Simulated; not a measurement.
# NH₂S (doublet): PBE, BLYP, r2SCAN, B97M-V, PBE0, B3LYP, wB97M-V, B2PLYP over vertical spin and charge gaps, def2-QZVPP

How well do these functionals follow the top wave-function level for NH₂S (doublet) over vertical spin and charge gaps?

Method: def2-QZVPP, all electrons in the functionals, frozen cores in the correlation of double hybrids and RPA; program: unnamed code, Gaussian basis.

Plan: PBE, BLYP, r2SCAN, B97M-V, PBE0, B3LYP, wB97M-V, B2PLYP, at charge 0, doublet; charge 0, quartet; charge 1, singlet; charge 1, triplet.

2 further runs of the same task are left out: 2 set aside as unsound or not needed.

**1. The geometry**

The geometry is a PBE0/def2-TZVP stationary point (not a proven minimum).

4 atoms, charge 0, spin multiplicity 2.

Atoms are counted from 1 here; the program's logs count them from 0.

Bond lengths: N1–S2 1.625 Å, N1–H3 1.024 Å, S2–H4 1.348 Å. Angles: S2–N1–H3 104.9°, N1–S2–H4 97.5°.

No dispersion term is added; B97M-V, wB97M-V hold VV10 nonlocal correlation. B3LYP takes the VWN-RPA correlation.

The geometry shown and the zero of energy belong to the point charge 0, doublet. The yardstick, UCCSD(T), and other wave-function levels (R restricted, U unrestricted, valence and pair active spaces) come from earlier runs.

**2. PBE, charge 0, doublet**

in.yaml reads:

```yaml
crystal:
  periodic: [false, false, false]
  atoms:
    - {symbol: N, position_ang: [0.000000, -0.187817, 1.099702]}
    - {symbol: S, position_ang: [0.000000, 0.096160, -0.500007]}
    - {symbol: H, position_ang: [0.000000, 0.740397, 1.531227]}
    - {symbol: H, position_ang: [0.000000, -1.189495, -0.906663]}
basis:
  gaussian: {orbitals: "def2-QZVPP.json"}
magnetization: {spin_polarized: true, initial_magnetization: 1}
hamiltonian: {xc: {name: PBE}}
output: {orbitals: {seedname: orbitals}}
```

Command:

```bash
$ dft run in.yaml --threads 1 --pin off --events-out ev --progress --plain --max-ram 2393MiB
```

The log of the run, shortened:

```text
Functional definition: PBE
  name "PBE"
  cite "Perdew, Burke & Ernzerhof, Phys. Rev. Lett. 77, 3865 (1996) doi:10.1103/PhysRevLett.77.3865"
  parent pbe
[...]
627 factors; their error is unknown
[...]
mean field -12351.44077479 eV, -453.9070763664 hartree, gradient 4.1e-5 eV, S^2 0.753606; 0 other end points of the search recorded, 0 dependent functions left out
reference -12351.44080720 eV, -453.9070775573 hartree; 13, 12 occupied and 174, 175 virtual orbitals, 627 factors
Total energy: -12351.44080720 eV, -453.9070775573 hartree
```

It took 3 s on 1 thread of Arm Neoverse V2, shared host.

From the report: ⟨S²⟩ of the determinant 0.754 (pure doublet: 0.75).

**3. PBE, charge 0, quartet**

in.yaml, as its differences from that of step 2:

```diff
@@ -9,3 +9,3 @@
   gaussian: {orbitals: "def2-QZVPP.json"}
-magnetization: {spin_polarized: true, initial_magnetization: 1}
+magnetization: {spin_polarized: true, initial_magnetization: 3}
 hamiltonian: {xc: {name: PBE}}
```

Launched as before.

The log of the run, shortened:

```text
Functional definition: PBE
  name "PBE"
  cite "Perdew, Burke & Ernzerhof, Phys. Rev. Lett. 77, 3865 (1996) doi:10.1103/PhysRevLett.77.3865"
  parent pbe
[...]
627 factors; their error is unknown
[...]
mean field -12346.18513606 eV, -453.7139352054 hartree, gradient 4.3e-5 eV, S^2 3.756838; 4 other end points of the search recorded, 0 dependent functions left out
reference -12346.18517545 eV, -453.7139366528 hartree; 14, 11 occupied and 173, 176 virtual orbitals, 627 factors
Total energy: -12346.18517545 eV, -453.7139366528 hartree
```

Run time: 9 s. Hardware: 1 thread of Arm Neoverse V2, shared host; peak memory 0.3 GiB.

From the report: ⟨S²⟩ of the determinant 3.757 (pure quartet: 3.75).

From charge 0, doublet: +5.256 eV.

**4. PBE, charge 1, singlet**

in.yaml, as its differences from that of step 3:

```diff
@@ -9,3 +9,4 @@
   gaussian: {orbitals: "def2-QZVPP.json"}
-magnetization: {spin_polarized: true, initial_magnetization: 3}
+total_charge: 1
+magnetization: {spin_polarized: true, initial_magnetization: 0}
 hamiltonian: {xc: {name: PBE}}
```

The command is unchanged.

The log of the run, shortened:

```text
Functional definition: PBE
  name "PBE"
  cite "Perdew, Burke & Ernzerhof, Phys. Rev. Lett. 77, 3865 (1996) doi:10.1103/PhysRevLett.77.3865"
  parent pbe
[...]
627 factors; their error is unknown
[...]
mean field -12342.54838627 eV, -453.5802871157 hartree, gradient 5.4e-5 eV, S^2 0.000000; 1 other end points of the search recorded, 0 dependent functions left out
reference -12342.54841680 eV, -453.5802882375 hartree; 12, 12 occupied and 175, 175 virtual orbitals, 627 factors
Total energy: -12342.54841680 eV, -453.5802882375 hartree
```

Run time: 3.5 s. Hardware: 1 thread of Arm Neoverse V2, shared host.

From the report: ⟨S²⟩ of the determinant 0.000 (pure singlet: 0.00).

From charge 0, doublet: +8.892 eV.

**5. PBE, charge 1, triplet**

in.yaml, as its differences from that of step 4:

```diff
@@ -10,3 +10,3 @@
 total_charge: 1
-magnetization: {spin_polarized: true, initial_magnetization: 0}
+magnetization: {spin_polarized: true, initial_magnetization: 2}
 hamiltonian: {xc: {name: PBE}}
```

The command is unchanged.

The log of the run, shortened:

```text
Functional definition: PBE
  name "PBE"
  cite "Perdew, Burke & Ernzerhof, Phys. Rev. Lett. 77, 3865 (1996) doi:10.1103/PhysRevLett.77.3865"
  parent pbe
[...]
627 factors; their error is unknown
[...]
mean field -12340.86186035 eV, -453.5183084314 hartree, gradient 1.2e-5 eV, S^2 2.008327; 4 other end points of the search recorded, 0 dependent functions left out
reference -12340.86189172 eV, -453.5183095842 hartree; 13, 11 occupied and 174, 176 virtual orbitals, 627 factors
Total energy: -12340.86189172 eV, -453.5183095842 hartree
```

Wall time 7 s (1 thread of Arm Neoverse V2, shared host); peak memory 0.28 GiB.

From the report: ⟨S²⟩ of the determinant 2.008 (pure triplet: 2.00).

From charge 0, doublet: +10.579 eV.

**6. BLYP, charge 0, doublet**

in.yaml, as its differences from that of step 5:

```diff
@@ -9,5 +9,3 @@
   gaussian: {orbitals: "def2-QZVPP.json"}
-total_charge: 1
-magnetization: {spin_polarized: true, initial_magnetization: 2}
-hamiltonian: {xc: {name: PBE}}
-output: {orbitals: {seedname: orbitals}}
+magnetization: {spin_polarized: true, initial_magnetization: 1}
+hamiltonian: {xc: {name: BLYP}}
```

Launched as before.

The log of the run, shortened:

```text
Functional definition: BLYP
  name "BLYP"
  cite "Becke, Phys. Rev. A 38, 3098 (1988) doi:10.1103/PhysRevA.38.3098"
  cite "Lee, Yang & Parr, Phys. Rev. B 37, 785 (1988) doi:10.1103/PhysRevB.37.785"
[...]
627 factors; their error is unknown
[...]
mean field -12357.49915484 eV, -454.1297177267 hartree, gradient 4.8e-5 eV, S^2 0.753568; 0 other end points of the search recorded, 0 dependent functions left out
reference -12357.49941622 eV, -454.1297273321 hartree; 13, 12 occupied and 174, 175 virtual orbitals, 627 factors
Total energy: -12357.49941622 eV, -454.1297273321 hartree
```

Wall time 3.3 s (1 thread of Arm Neoverse V2, shared host).

From the report: ⟨S²⟩ of the determinant 0.754 (pure doublet: 0.75).

**7. BLYP, charge 0, quartet**

in.yaml, as its differences from that of step 6:

```diff
@@ -9,3 +9,3 @@
   gaussian: {orbitals: "def2-QZVPP.json"}
-magnetization: {spin_polarized: true, initial_magnetization: 1}
+magnetization: {spin_polarized: true, initial_magnetization: 3}
 hamiltonian: {xc: {name: BLYP}}
```

The command is unchanged.

The log of the run, shortened:

```text
Functional definition: BLYP
  name "BLYP"
  cite "Becke, Phys. Rev. A 38, 3098 (1988) doi:10.1103/PhysRevA.38.3098"
  cite "Lee, Yang & Parr, Phys. Rev. B 37, 785 (1988) doi:10.1103/PhysRevB.37.785"
[...]
627 factors; their error is unknown
[...]
mean field -12352.20975455 eV, -453.9353358512 hartree, gradient 1.5e-5 eV, S^2 3.756675; 4 other end points of the search recorded, 0 dependent functions left out
reference -12352.21004627 eV, -453.9353465718 hartree; 14, 11 occupied and 173, 176 virtual orbitals, 627 factors
Total energy: -12352.21004627 eV, -453.9353465718 hartree
```

It took 9 s on 1 thread of Arm Neoverse V2, shared host; peak memory 0.3 GiB.

From the report: ⟨S²⟩ of the determinant 3.757 (pure quartet: 3.75).

From charge 0, doublet: +5.289 eV.

**8. BLYP, charge 1, singlet**

in.yaml, as its differences from that of step 7:

```diff
@@ -9,3 +9,4 @@
   gaussian: {orbitals: "def2-QZVPP.json"}
-magnetization: {spin_polarized: true, initial_magnetization: 3}
+total_charge: 1
+magnetization: {spin_polarized: true, initial_magnetization: 0}
 hamiltonian: {xc: {name: BLYP}}
```

Same command.

The log of the run, shortened:

```text
Functional definition: BLYP
  name "BLYP"
  cite "Becke, Phys. Rev. A 38, 3098 (1988) doi:10.1103/PhysRevA.38.3098"
  cite "Lee, Yang & Parr, Phys. Rev. B 37, 785 (1988) doi:10.1103/PhysRevB.37.785"
[...]
627 factors; their error is unknown
[...]
mean field -12348.75212305 eV, -453.8082702372 hartree, gradient 9.6e-6 eV, S^2 0.000000; 1 other end points of the search recorded, 0 dependent functions left out
reference -12348.75236851 eV, -453.8082792576 hartree; 12, 12 occupied and 175, 175 virtual orbitals, 627 factors
Total energy: -12348.75236851 eV, -453.8082792576 hartree
```

Run time: 4.5 s. Hardware: 1 thread of Arm Neoverse V2, shared host.

From the report: ⟨S²⟩ of the determinant 0.000 (pure singlet: 0.00).

From charge 0, doublet: +8.747 eV.

**9. BLYP, charge 1, triplet**

in.yaml, as its differences from that of step 8:

```diff
@@ -10,3 +10,3 @@
 total_charge: 1
-magnetization: {spin_polarized: true, initial_magnetization: 0}
+magnetization: {spin_polarized: true, initial_magnetization: 2}
 hamiltonian: {xc: {name: BLYP}}
```

Same command.

The log of the run, shortened:

```text
Functional definition: BLYP
  name "BLYP"
  cite "Becke, Phys. Rev. A 38, 3098 (1988) doi:10.1103/PhysRevA.38.3098"
  cite "Lee, Yang & Parr, Phys. Rev. B 37, 785 (1988) doi:10.1103/PhysRevB.37.785"
[...]
627 factors; their error is unknown
[...]
mean field -12347.01770604 eV, -453.7445315878 hartree, gradient 1.0e-5 eV, S^2 2.007739; 4 other end points of the search recorded, 0 dependent functions left out
reference -12347.01795560 eV, -453.7445407590 hartree; 13, 11 occupied and 174, 176 virtual orbitals, 627 factors
Total energy: -12347.01795560 eV, -453.7445407590 hartree
```

It took 8 s on 1 thread of Arm Neoverse V2, shared host; peak memory 0.28 GiB.

From the report: ⟨S²⟩ of the determinant 2.008 (pure triplet: 2.00).

From charge 0, doublet: +10.481 eV.

**10. r2SCAN, charge 0, doublet**

in.yaml, as its differences from that of step 9:

```diff
@@ -9,4 +9,3 @@
   gaussian: {orbitals: "def2-QZVPP.json"}
-total_charge: 1
-magnetization: {spin_polarized: true, initial_magnetization: 2}
-hamiltonian: {xc: {name: BLYP}}
+magnetization: {spin_polarized: true, initial_magnetization: 1}
+hamiltonian: {xc: {name: r2SCAN}}
```

Launched as before.

The log of the run, shortened:

```text
Functional definition: r2SCAN
  name "r2SCAN"
  cite "Furness, Kaplan, Ning, Perdew & Sun, J. Phys. Chem. Lett. 11, 8208 (2020) doi:10.1021/acs.jpclett.0c02405"
  cite "Furness, Kaplan, Ning, Perdew & Sun, J. Phys. Chem. Lett. 11, 9248 (2020) doi:10.1021/acs.jpclett.0c03077"
  parent r2scan
[...]
627 factors; their error is unknown
[...]
mean field -12356.22569894 eV, -454.0829190853 hartree, gradient 5.8e-5 eV, S^2 0.758398; 0 other end points of the search recorded, 0 dependent functions left out
reference -12356.22571024 eV, -454.0829195006 hartree; 13, 12 occupied and 174, 175 virtual orbitals, 627 factors
Total energy: -12356.22571024 eV, -454.0829195006 hartree
```

It took 6.5 s on 1 thread of Arm Neoverse V2, shared host.

From the report: ⟨S²⟩ of the determinant 0.758 (pure doublet: 0.75).

**11. r2SCAN, charge 0, quartet**

in.yaml, as its differences from that of step 10:

```diff
@@ -9,3 +9,3 @@
   gaussian: {orbitals: "def2-QZVPP.json"}
-magnetization: {spin_polarized: true, initial_magnetization: 1}
+magnetization: {spin_polarized: true, initial_magnetization: 3}
 hamiltonian: {xc: {name: r2SCAN}}
```

Same command.

The log of the run, shortened:

```text
Functional definition: r2SCAN
  name "r2SCAN"
  cite "Furness, Kaplan, Ning, Perdew & Sun, J. Phys. Chem. Lett. 11, 8208 (2020) doi:10.1021/acs.jpclett.0c02405"
  cite "Furness, Kaplan, Ning, Perdew & Sun, J. Phys. Chem. Lett. 11, 9248 (2020) doi:10.1021/acs.jpclett.0c03077"
  parent r2scan
[...]
627 factors; their error is unknown
[...]
mean field -12350.89073785 eV, -453.8868628817 hartree, gradient 4.6e-5 eV, S^2 3.764755; 2 other end points of the search recorded, 0 dependent functions left out
reference -12350.89075150 eV, -453.8868633833 hartree; 14, 11 occupied and 173, 176 virtual orbitals, 627 factors
Total energy: -12350.89075150 eV, -453.8868633833 hartree
```

Run time: 14 s. Hardware: 1 thread of Arm Neoverse V2, shared host; peak memory 0.31 GiB.

From the report: ⟨S²⟩ of the determinant 3.765 (pure quartet: 3.75).

From charge 0, doublet: +5.335 eV.

**12. r2SCAN, charge 1, singlet**

in.yaml, as its differences from that of step 11:

```diff
@@ -9,3 +9,4 @@
   gaussian: {orbitals: "def2-QZVPP.json"}
-magnetization: {spin_polarized: true, initial_magnetization: 3}
+total_charge: 1
+magnetization: {spin_polarized: true, initial_magnetization: 0}
 hamiltonian: {xc: {name: r2SCAN}}
```

Same command.

The log of the run, shortened:

```text
Functional definition: r2SCAN
  name "r2SCAN"
  cite "Furness, Kaplan, Ning, Perdew & Sun, J. Phys. Chem. Lett. 11, 8208 (2020) doi:10.1021/acs.jpclett.0c02405"
  cite "Furness, Kaplan, Ning, Perdew & Sun, J. Phys. Chem. Lett. 11, 9248 (2020) doi:10.1021/acs.jpclett.0c03077"
  parent r2scan
[...]
627 factors; their error is unknown
[...]
mean field -12347.10659794 eV, -453.7477983049 hartree, gradient 1.7e-5 eV, S^2 0.000000; 2 other end points of the search recorded, 0 dependent functions left out
reference -12347.10660856 eV, -453.7477986951 hartree; 12, 12 occupied and 175, 175 virtual orbitals, 627 factors
Total energy: -12347.10660856 eV, -453.7477986951 hartree
```

It took 15 s on 1 thread of Arm Neoverse V2, shared host; peak memory 0.35 GiB.

From the report: ⟨S²⟩ of the determinant 0.000 (pure singlet: 0.00).

From charge 0, doublet: +9.119 eV.

**13. r2SCAN, charge 1, triplet**

in.yaml, as its differences from that of step 12:

```diff
@@ -10,3 +10,3 @@
 total_charge: 1
-magnetization: {spin_polarized: true, initial_magnetization: 0}
+magnetization: {spin_polarized: true, initial_magnetization: 2}
 hamiltonian: {xc: {name: r2SCAN}}
```

Launched as before.

The log of the run, shortened:

```text
Functional definition: r2SCAN
  name "r2SCAN"
  cite "Furness, Kaplan, Ning, Perdew & Sun, J. Phys. Chem. Lett. 11, 8208 (2020) doi:10.1021/acs.jpclett.0c02405"
  cite "Furness, Kaplan, Ning, Perdew & Sun, J. Phys. Chem. Lett. 11, 9248 (2020) doi:10.1021/acs.jpclett.0c03077"
  parent r2scan
[...]
627 factors; their error is unknown
[...]
mean field -12345.63674857 eV, -453.6937823367 hartree, gradient 1.6e-5 eV, S^2 2.018846; 1 other end points of the search recorded, 0 dependent functions left out
reference -12345.63675946 eV, -453.6937827372 hartree; 13, 11 occupied and 174, 176 virtual orbitals, 627 factors
Total energy: -12345.63675946 eV, -453.6937827372 hartree
```

Wall time 8.5 s (1 thread of Arm Neoverse V2, shared host); peak memory 0.3 GiB.

From the report: ⟨S²⟩ of the determinant 2.019 (pure triplet: 2.00).

From charge 0, doublet: +10.589 eV.

(Continued in part 2 of 3.)
